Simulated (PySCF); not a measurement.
# C4H7N: NMR shifts and spin-spin couplings

Wanted: the NMR shifts and spin-spin couplings of C4H7N (`CCCC#N`), by calculation.

Computed with PySCF 2.14.0, with density-fitted response routines of our own, on a single molecule in the gas phase. Atoms are numbered from 0 throughout.

### Step 1. The molecule as given

12 atoms, charge 0, multiplicity 1; geometry from: GFN2-xTB.

Bonds of the start (Å): C0–C1 1.52, C1–C2 1.53, C2–C3 1.44, C3–N4 1.14, C0–H5 1.09, C0–H6 1.09, C0–H7 1.09, C1–H8 1.09, C1–H9 1.09, C2–H10 1.09, C2–H11 1.09.

### Step 2. NMR shieldings: PBE0/pcSseg-1

What the job is given:

```
{"job": {"kind": "nmr", "xc": "PBE0", "basis": "pcSseg-1"}, "charge": 0, "multiplicity": 1}
C     -1.271984    -0.496593    -0.334473
C     -0.417234     0.352364     0.598144
C      0.951285     0.670829    -0.019436
C      1.725419    -0.528619    -0.211716
N      2.329962    -1.488158    -0.355386
H     -2.228855    -0.721366     0.129748
H     -1.458769     0.027995    -1.269680
H     -0.770339    -1.435050    -0.560973
H     -0.270207    -0.175073     1.543233
H     -0.927643     1.293767     0.812658
H      1.517705     1.342193     0.632686
H      0.821858     1.157024    -0.990831
```

With the program's defaults for keys left out, this is: GIAO PBE0/pcSseg-1 NMR shielding, non-relativistic, gas phase.

**Question.** This job is followed by: B3LYP/pcJ-1 indirect spin-spin coupling, non-relativistic, gas phase. Predict these results of the whole session: ¹³C shifts against TMS (PBE0/pcSseg-1); ¹H shifts against TMS (PBE0/pcSseg-1, means over atoms taken as alike); ¹⁵N shifts against NH3 (PBE0/pcSseg-1); largest coupling of the table (B3LYP/pcJ-1).

**Answer**, as computed:

| quantity | value |
| --- | --- |
| ¹³C shifts against TMS (PBE0/pcSseg-1) | 124.0, 24.2, 19.7, 15.4 ppm |
| ¹H shifts against TMS (PBE0/pcSseg-1, means over atoms taken as alike) | 2.24, 1.61, 1.24 ppm |
| ¹⁵N shifts against NH3 (PBE0/pcSseg-1) | 300.3 ppm |
| measured, and computed on the same scale | C2 δ 19.3, 19.7; C1 δ 19.0, 24.2; C0 δ 13.3, 15.4; H10 δ 2.34, 2.24; H8 δ 1.70, 1.61; H5 δ 1.08, 1.24 ppm |
| largest coupling of the table (B3LYP/pcJ-1) | ¹J(C,H) C2–H10, 139.3 Hz |

What this shows: C3 (nitrile carbon) lies farthest downfield among carbon, at 124.0 ppm; this is the usual window of a C≡N carbon, which has no attached hydrogen. At PBE0/pcSseg-1: Shielding is most anisotropic at N4 (span 506 ppm, paramagnetic term -373 ppm). 3 measured ¹³C shifts can be compared: mean absolute error 2.6 ppm, mean signed error +2.6 ppm. 3 measured ¹H shifts can be compared: mean absolute error 0.12 ppm, mean signed error -0.01 ppm. Vibration, temperature and solvent are missing from the calculation, and it holds one conformer, so part of the miss against the measured shifts is not the functional's. Of the pairs tabulated at B3LYP/pcJ-1, C2–H10 (mean over like pairs) couples most strongly (139.3 Hz; Fermi contact 137.7 Hz). Couplings across rotatable bonds belong to this one conformer; where others are populated, the observed values are averages, and the simulated multiplets take (2 J gauche + J anti)/3 across rotating chain bonds.

**Sources of the measured values.**

From Pretsch, Buehlmann, Badertscher, Structure Determination of Organic Compounds, 4th ed. (2009), for a solution: ¹³C shift of C2 against TMS 19.3 ppm; ¹³C shift of C1 against TMS 19 ppm; ¹³C shift of C0 against TMS 13.3 ppm; ¹H shift of H10, H11 against TMS 2.34 ppm; ¹H shift of H8, H9 against TMS 1.7 ppm; ¹H shift of H5, H6, H7 against TMS 1.08 ppm.

Wall times with 12 atoms in the input: PBE0/pcSseg-1 NMR shielding, 12 s; B3LYP/pcJ-1 indirect spin-spin coupling, 33 s. They ran on one thread (processor not recorded). This isn't a like-for-like benchmark.
